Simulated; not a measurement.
# AlP₂H (singlet): PBE, r2SCAN, PBE0, B3LYP, r2SCAN0, wB97M-V over vertical spin and charge gaps and displaced geometries, cc-pVDZ, part 2 of 3

Gaussian basis; cc-pVDZ, all electrons in the functionals. The steps go on from the part before.

## Step 12: PBE0, charge 0, singlet

The input, in.yaml:

```yaml
crystal:
  periodic: [false, false, false]
  atoms:
    - {symbol: Al, position_ang: [0.000000, 0.000000, 1.347429]}
    - {symbol: P, position_ang: [0.000000, 1.047438, -0.634337]}
    - {symbol: P, position_ang: [0.000000, -1.047438, -0.634337]}
    - {symbol: H, position_ang: [0.000000, 0.000000, 2.916759]}
basis:
  gaussian: {orbitals: cc-pVDZ}
magnetization: {spin_polarized: true, initial_magnetization: 0}
hamiltonian: {xc: {name: PBE0}}
output: {orbitals: {seedname: orbitals}}
```

On the command line:

```
> dft run in.yaml --threads 1 --pin off --events-out ev --progress --plain --max-ram 2393MiB
```

The program printed, shortened:

```text
Functional definition: PBE0
  name "PBE0"
  cite "Adamo & Barone, J. Chem. Phys. 110, 6158 (1999) doi:10.1063/1.478522"
  cite "Perdew, Burke & Ernzerhof, Phys. Rev. Lett. 77, 3865 (1996) doi:10.1103/PhysRevLett.77.3865"
  parent pbe
[...]
608 factors; integrals over basis functions are off by at most 1.3e-3 eV
[...]
mean field -25180.12304695 eV, -925.3524542749 hartree, gradient 6.7e-6 eV, S^2 0.000000; 2 other end points of the search recorded, 0 dependent functions left out
reference -25180.12307324 eV, -925.3524552411 hartree; 22, 22 occupied and 37, 37 virtual orbitals, 608 factors
Total energy: -25180.12307324 eV, -925.3524552411 hartree
```

Wall time 8 s (1 thread of Intel Xeon at 2.50GHz, shared host).

From the report: ⟨S²⟩ of the determinant 0.000 (pure singlet: 0.00).

## Step 13: PBE0, charge 0, triplet

in.yaml: that of step 12 with these lines changed.

```diff
@@ -9,3 +9,3 @@
   gaussian: {orbitals: cc-pVDZ}
-magnetization: {spin_polarized: true, initial_magnetization: 0}
+magnetization: {spin_polarized: true, initial_magnetization: 2}
 hamiltonian: {xc: {name: PBE0}}
```

Same command.

The program printed, shortened:

```text
Functional definition: PBE0
  name "PBE0"
  cite "Adamo & Barone, J. Chem. Phys. 110, 6158 (1999) doi:10.1063/1.478522"
  cite "Perdew, Burke & Ernzerhof, Phys. Rev. Lett. 77, 3865 (1996) doi:10.1103/PhysRevLett.77.3865"
  parent pbe
[...]
608 factors; integrals over basis functions are off by at most 1.3e-3 eV
[...]
mean field -25179.17065244 eV, -925.3174544224 hartree, gradient 2.3e-5 eV, S^2 2.018096; 0 other end points of the search recorded, 0 dependent functions left out
reference -25179.17067926 eV, -925.3174554078 hartree; 23, 21 occupied and 36, 38 virtual orbitals, 608 factors
Total energy: -25179.17067926 eV, -925.3174554078 hartree
```

It took 7.5 s on 1 thread of Intel Xeon at 2.50GHz, shared host.

From the report: ⟨S²⟩ of the determinant 2.018 (pure triplet: 2.00).

From charge 0, singlet: +91.9 kJ/mol.

## Step 14: PBE0, charge 1, doublet

in.yaml: that of step 13 with these lines changed.

```diff
@@ -9,4 +9,5 @@
   gaussian: {orbitals: cc-pVDZ}
-magnetization: {spin_polarized: true, initial_magnetization: 2}
+total_charge: 1
+magnetization: {spin_polarized: true, initial_magnetization: 1}
 hamiltonian: {xc: {name: PBE0}}
-output: {orbitals: {seedname: orbitals}}
+output: {forces: true, orbitals: {seedname: orbitals}}
```

Same command.

The program printed:

```text
Functional definition: PBE0
  name "PBE0"
  cite "Adamo & Barone, J. Chem. Phys. 110, 6158 (1999) doi:10.1063/1.478522"
  cite "Perdew, Burke & Ernzerhof, Phys. Rev. Lett. 77, 3865 (1996) doi:10.1103/PhysRevLett.77.3865"
  parent pbe
  parameter a = 0.25
  parameter kappa = 0.804
  parameter beta = 0.06672455060314922
  exchange = (1 - a)*pbe_x(kappa = kappa, mu = beta*pi^2/3) + a*exact_x
  correlation = pbe_c(beta = beta)
608 factors; integrals over basis functions are off by at most 1.3e-3 eV
mean field evaluation 1: about -25170.3901 eV, gradient 1.5e1 eV
mean field evaluation 2: about -25170.9949 eV, gradient 1.2e1 eV
mean field evaluation 4: about -25172.0845 eV, gradient 6.1e-1 eV
mean field evaluation 8: about -25172.2159 eV, gradient 2.9e-2 eV
mean field evaluation 16: about -25172.2159 eV, gradient 2.4e-5 eV
mean field -25172.21591989 eV, -925.0618727151 hartree, gradient 2.4e-5 eV, S^2 0.756666; 1 other end points of the search recorded, 0 dependent functions left out
the calculation of the forces begins
reference -25172.21594630 eV, -925.0618736858 hartree; 22, 21 occupied and 37, 38 virtual orbitals, 608 factors
Total energy: -25172.21594630 eV, -925.0618736858 hartree
Atom 0 at     0.000000     0.000000     1.347429 Å, force     0.000000     0.000000     2.283439 eV/Å
Atom 1 at     0.000000     1.047438    -0.634337 Å, force     0.000000    -0.907064    -1.094884 eV/Å
Atom 2 at     0.000000    -1.047438    -0.634337 Å, force    -0.000000     0.907064    -1.094884 eV/Å
Atom 3 at     0.000000     0.000000     2.916759 Å, force     0.000000     0.000000    -0.093670 eV/Å
Dipole moment:    -0.000000     0.000000     0.381315 e Å
```

It took 9 s on 1 thread of Intel Xeon at 2.50GHz, shared host.

From the report: ⟨S²⟩ of the determinant 0.757 (pure doublet: 0.75).

From charge 0, singlet: +762.9 kJ/mol.

## Step 15: PBE0, displaced geometry v1

The input, in.yaml:

```yaml
crystal:
  periodic: [false, false, false]
  atoms:
    - {symbol: Al, position_ang: [-0.015321, -0.009087, 1.370055]}
    - {symbol: P, position_ang: [-0.016154, 1.022208, -0.622864]}
    - {symbol: P, position_ang: [0.031810, -1.013358, -0.665477]}
    - {symbol: H, position_ang: [-0.070967, -0.028734, 2.915421]}
basis:
  gaussian: {orbitals: cc-pVDZ}
magnetization: {spin_polarized: true, initial_magnetization: 0}
hamiltonian: {xc: {name: PBE0}}
output: {forces: true, orbitals: {seedname: orbitals}}
```

The command is unchanged.

The program printed, shortened:

```text
Functional definition: PBE0
  name "PBE0"
  cite "Adamo & Barone, J. Chem. Phys. 110, 6158 (1999) doi:10.1063/1.478522"
  cite "Perdew, Burke & Ernzerhof, Phys. Rev. Lett. 77, 3865 (1996) doi:10.1103/PhysRevLett.77.3865"
  parent pbe
[...]
609 factors; integrals over basis functions are off by at most 1.2e-3 eV
[...]
Total energy: -25180.05723846 eV, -925.3500358577 hartree
Atom 0 at    -0.015321    -0.009087     1.370055 Å, force    -0.025279    -0.152163    -0.302111 eV/Å
Atom 1 at    -0.016154     1.022208    -0.622864 Å, force    -0.030845     1.831564    -0.196092 eV/Å
Atom 2 at     0.031810    -1.013358    -0.665477 Å, force     0.046899    -1.663959     0.076135 eV/Å
Atom 3 at    -0.070967    -0.028734     2.915421 Å, force     0.009225    -0.015442     0.422068 eV/Å
Dipole moment:     0.004670    -0.003267     0.391014 e Å
```

It took 11 s on 1 thread of Intel Xeon at 2.50GHz, shared host.

From the report: ⟨S²⟩ of the determinant 0.000 (pure singlet: 0.00).

From charge 0, singlet: +6.4 kJ/mol.

## Step 16: PBE0, displaced geometry v2

The input, in.yaml:

```yaml
crystal:
  periodic: [false, false, false]
  atoms:
    - {symbol: Al, position_ang: [0.087233, 0.006288, 1.342018]}
    - {symbol: P, position_ang: [-0.077641, 1.062100, -0.628154]}
    - {symbol: P, position_ang: [-0.001020, -1.065200, -0.636334]}
    - {symbol: H, position_ang: [0.082088, -0.073032, 2.932976]}
basis:
  gaussian: {orbitals: cc-pVDZ}
magnetization: {spin_polarized: true, initial_magnetization: 0}
hamiltonian: {xc: {name: PBE0}}
output: {orbitals: {seedname: orbitals}}
```

The command is unchanged.

The program printed, shortened:

```text
Functional definition: PBE0
  name "PBE0"
  cite "Adamo & Barone, J. Chem. Phys. 110, 6158 (1999) doi:10.1063/1.478522"
  cite "Perdew, Burke & Ernzerhof, Phys. Rev. Lett. 77, 3865 (1996) doi:10.1103/PhysRevLett.77.3865"
  parent pbe
[...]
608 factors; integrals over basis functions are off by at most 1.3e-3 eV
[...]
mean field -25180.12436112 eV, -925.3525025697 hartree, gradient 1.7e-5 eV, S^2 0.000000; 2 other end points of the search recorded, 0 dependent functions left out
reference -25180.12438748 eV, -925.3525035387 hartree; 22, 22 occupied and 37, 37 virtual orbitals, 608 factors
Total energy: -25180.12438748 eV, -925.3525035387 hartree
```

It took 11 s on 1 thread of Intel Xeon at 2.50GHz, shared host.

From the report: ⟨S²⟩ of the determinant 0.000 (pure singlet: 0.00).

From charge 0, singlet: -0.1 kJ/mol.

## Step 17: B3LYP, charge 0, singlet

The input, in.yaml:

```yaml
crystal:
  periodic: [false, false, false]
  atoms:
    - {symbol: Al, position_ang: [0.000000, 0.000000, 1.347429]}
    - {symbol: P, position_ang: [0.000000, 1.047438, -0.634337]}
    - {symbol: P, position_ang: [0.000000, -1.047438, -0.634337]}
    - {symbol: H, position_ang: [0.000000, 0.000000, 2.916759]}
basis:
  gaussian: {orbitals: cc-pVDZ}
magnetization: {spin_polarized: true, initial_magnetization: 0}
hamiltonian: {xc: {name: B3LYP}}
```

Launched as before.

The program printed, shortened:

```text
Functional definition: B3LYP
  name "B3LYP"
  cite "Stephens, Devlin, Chabalowski & Frisch, J. Phys. Chem. 98, 11623 (1994) doi:10.1021/j100096a001"
  cite "Becke, Phys. Rev. A 38, 3098 (1988) doi:10.1103/PhysRevA.38.3098"
  cite "Lee, Yang & Parr, Phys. Rev. B 37, 785 (1988) doi:10.1103/PhysRevB.37.785"
  cite "Vosko, Wilk & Nusair, Can. J. Phys. 58, 1200 (1980) doi:10.1139/p80-159"
[...]
608 factors; integrals over basis functions are off by at most 1.3e-3 eV
[...]
mean field -25191.58360432 eV, -925.7736219901 hartree, gradient 7.0e-6 eV, S^2 0.000000; 2 other end points of the search recorded, 0 dependent functions left out
reference -25191.58383466 eV, -925.7736304550 hartree; 22, 22 occupied and 37, 37 virtual orbitals, 608 factors
Total energy: -25191.58383466 eV, -925.7736304550 hartree
```

Run time: 7 s. Hardware: 1 thread of Intel Xeon at 2.50GHz, shared host.

From the report: ⟨S²⟩ of the determinant 0.000 (pure singlet: 0.00).

## Step 18: B3LYP, charge 0, triplet

in.yaml: that of step 17 with these lines changed.

```diff
@@ -9,3 +9,3 @@
   gaussian: {orbitals: cc-pVDZ}
-magnetization: {spin_polarized: true, initial_magnetization: 0}
+magnetization: {spin_polarized: true, initial_magnetization: 2}
 hamiltonian: {xc: {name: B3LYP}}
```

Launched as before.

The program printed, shortened:

```text
Functional definition: B3LYP
  name "B3LYP"
  cite "Stephens, Devlin, Chabalowski & Frisch, J. Phys. Chem. 98, 11623 (1994) doi:10.1021/j100096a001"
  cite "Becke, Phys. Rev. A 38, 3098 (1988) doi:10.1103/PhysRevA.38.3098"
  cite "Lee, Yang & Parr, Phys. Rev. B 37, 785 (1988) doi:10.1103/PhysRevB.37.785"
  cite "Vosko, Wilk & Nusair, Can. J. Phys. 58, 1200 (1980) doi:10.1139/p80-159"
[...]
608 factors; integrals over basis functions are off by at most 1.3e-3 eV
[...]
mean field -25190.55442536 eV, -925.7358003607 hartree, gradient 2.7e-5 eV, S^2 2.014174; 0 other end points of the search recorded, 0 dependent functions left out
reference -25190.55465398 eV, -925.7358087624 hartree; 23, 21 occupied and 36, 38 virtual orbitals, 608 factors
Total energy: -25190.55465398 eV, -925.7358087624 hartree
```

Run time: 7 s. Hardware: 1 thread of Intel Xeon at 2.50GHz, shared host.

From the report: ⟨S²⟩ of the determinant 2.014 (pure triplet: 2.00).

From charge 0, singlet: +99.3 kJ/mol.

## Step 19: B3LYP, charge 1, doublet

in.yaml: that of step 18 with these lines changed.

```diff
@@ -9,3 +9,4 @@
   gaussian: {orbitals: cc-pVDZ}
-magnetization: {spin_polarized: true, initial_magnetization: 2}
+total_charge: 1
+magnetization: {spin_polarized: true, initial_magnetization: 1}
 hamiltonian: {xc: {name: B3LYP}}
```

Launched as before.

The program printed, shortened:

```text
Functional definition: B3LYP
  name "B3LYP"
  cite "Stephens, Devlin, Chabalowski & Frisch, J. Phys. Chem. 98, 11623 (1994) doi:10.1021/j100096a001"
  cite "Becke, Phys. Rev. A 38, 3098 (1988) doi:10.1103/PhysRevA.38.3098"
  cite "Lee, Yang & Parr, Phys. Rev. B 37, 785 (1988) doi:10.1103/PhysRevB.37.785"
  cite "Vosko, Wilk & Nusair, Can. J. Phys. 58, 1200 (1980) doi:10.1139/p80-159"
[...]
608 factors; integrals over basis functions are off by at most 1.3e-3 eV
[...]
mean field -25183.73109056 eV, -925.4850474320 hartree, gradient 1.9e-5 eV, S^2 0.754851; 1 other end points of the search recorded, 0 dependent functions left out
reference -25183.73131594 eV, -925.4850557146 hartree; 22, 21 occupied and 37, 38 virtual orbitals, 608 factors
Total energy: -25183.73131594 eV, -925.4850557146 hartree
```

Run time: 7 s. Hardware: 1 thread of Intel Xeon at 2.50GHz, shared host.

From the report: ⟨S²⟩ of the determinant 0.755 (pure doublet: 0.75).

From charge 0, singlet: +757.7 kJ/mol.

## Step 20: B3LYP, displaced geometry v1

The input, in.yaml:

```yaml
crystal:
  periodic: [false, false, false]
  atoms:
    - {symbol: Al, position_ang: [-0.015321, -0.009087, 1.370055]}
    - {symbol: P, position_ang: [-0.016154, 1.022208, -0.622864]}
    - {symbol: P, position_ang: [0.031810, -1.013358, -0.665477]}
    - {symbol: H, position_ang: [-0.070967, -0.028734, 2.915421]}
basis:
  gaussian: {orbitals: cc-pVDZ}
magnetization: {spin_polarized: true, initial_magnetization: 0}
hamiltonian: {xc: {name: B3LYP}}
```

The command is unchanged.

The program printed, shortened:

```text
Functional definition: B3LYP
  name "B3LYP"
  cite "Stephens, Devlin, Chabalowski & Frisch, J. Phys. Chem. 98, 11623 (1994) doi:10.1021/j100096a001"
  cite "Becke, Phys. Rev. A 38, 3098 (1988) doi:10.1103/PhysRevA.38.3098"
  cite "Lee, Yang & Parr, Phys. Rev. B 37, 785 (1988) doi:10.1103/PhysRevB.37.785"
  cite "Vosko, Wilk & Nusair, Can. J. Phys. 58, 1200 (1980) doi:10.1139/p80-159"
[...]
609 factors; integrals over basis functions are off by at most 1.2e-3 eV
[...]
mean field -25191.50662802 eV, -925.7707931631 hartree, gradient 3.4e-5 eV, S^2 0.000000; 1 other end points of the search recorded, 0 dependent functions left out
reference -25191.50685773 eV, -925.7708016048 hartree; 22, 22 occupied and 37, 37 virtual orbitals, 609 factors
Total energy: -25191.50685773 eV, -925.7708016048 hartree
```

Run time: 9.1 s. Hardware: 1 thread of Intel Xeon at 2.50GHz, shared host.

From the report: ⟨S²⟩ of the determinant 0.000 (pure singlet: 0.00).

From charge 0, singlet: +7.4 kJ/mol.

## Step 21: B3LYP, displaced geometry v2

The input, in.yaml:

```yaml
crystal:
  periodic: [false, false, false]
  atoms:
    - {symbol: Al, position_ang: [0.087233, 0.006288, 1.342018]}
    - {symbol: P, position_ang: [-0.077641, 1.062100, -0.628154]}
    - {symbol: P, position_ang: [-0.001020, -1.065200, -0.636334]}
    - {symbol: H, position_ang: [0.082088, -0.073032, 2.932976]}
basis:
  gaussian: {orbitals: cc-pVDZ}
magnetization: {spin_polarized: true, initial_magnetization: 0}
hamiltonian: {xc: {name: B3LYP}}
```

The command is unchanged.

The program printed, shortened:

```text
Functional definition: B3LYP
  name "B3LYP"
  cite "Stephens, Devlin, Chabalowski & Frisch, J. Phys. Chem. 98, 11623 (1994) doi:10.1021/j100096a001"
  cite "Becke, Phys. Rev. A 38, 3098 (1988) doi:10.1103/PhysRevA.38.3098"
  cite "Lee, Yang & Parr, Phys. Rev. B 37, 785 (1988) doi:10.1103/PhysRevB.37.785"
  cite "Vosko, Wilk & Nusair, Can. J. Phys. 58, 1200 (1980) doi:10.1139/p80-159"
[...]
608 factors; integrals over basis functions are off by at most 1.3e-3 eV
[...]
mean field -25191.59422188 eV, -925.7740121784 hartree, gradient 1.2e-5 eV, S^2 0.000000; 2 other end points of the search recorded, 0 dependent functions left out
reference -25191.59445302 eV, -925.7740206724 hartree; 22, 22 occupied and 37, 37 virtual orbitals, 608 factors
Total energy: -25191.59445302 eV, -925.7740206724 hartree
```

Run time: 12 s. Hardware: 1 thread of Intel Xeon at 2.50GHz, shared host.

From the report: ⟨S²⟩ of the determinant 0.000 (pure singlet: 0.00).

From charge 0, singlet: -1.0 kJ/mol.

## Step 22: r2SCAN0, charge 0, singlet

The input, in.yaml:

```yaml
crystal:
  periodic: [false, false, false]
  atoms:
    - {symbol: Al, position_ang: [0.000000, 0.000000, 1.347429]}
    - {symbol: P, position_ang: [0.000000, 1.047438, -0.634337]}
    - {symbol: P, position_ang: [0.000000, -1.047438, -0.634337]}
    - {symbol: H, position_ang: [0.000000, 0.000000, 2.916759]}
basis:
  gaussian: {orbitals: cc-pVDZ}
magnetization: {spin_polarized: true, initial_magnetization: 0}
hamiltonian: {xc: {name: r2SCAN0}}
```

Launched as before.

The program printed, shortened:

```text
Functional definition: r2SCAN0
  name "r2SCAN0"
  cite "Bursch, Neugebauer, Ehlert & Grimme, J. Chem. Phys. 156, 134105 (2022) doi:10.1063/5.0086040"
  cite "Furness, Kaplan, Ning, Perdew & Sun, J. Phys. Chem. Lett. 11, 8208 (2020) doi:10.1021/acs.jpclett.0c02405"
  cite "Furness, Kaplan, Ning, Perdew & Sun, J. Phys. Chem. Lett. 11, 9248 (2020) doi:10.1021/acs.jpclett.0c03077"
  parent r2scan
[...]
608 factors; integrals over basis functions are off by at most 1.3e-3 eV
[...]
mean field -25187.64558682 eV, -925.6289025162 hartree, gradient 5.8e-6 eV, S^2 0.000000; 2 other end points of the search recorded, 0 dependent functions left out
reference -25187.64559673 eV, -925.6289028804 hartree; 22, 22 occupied and 37, 37 virtual orbitals, 608 factors
Total energy: -25187.64559673 eV, -925.6289028804 hartree
```

It took 17 s on 1 thread of Intel Xeon at 2.50GHz, shared host.

From the report: ⟨S²⟩ of the determinant 0.000 (pure singlet: 0.00).

(Continued in part 3 of 3.)
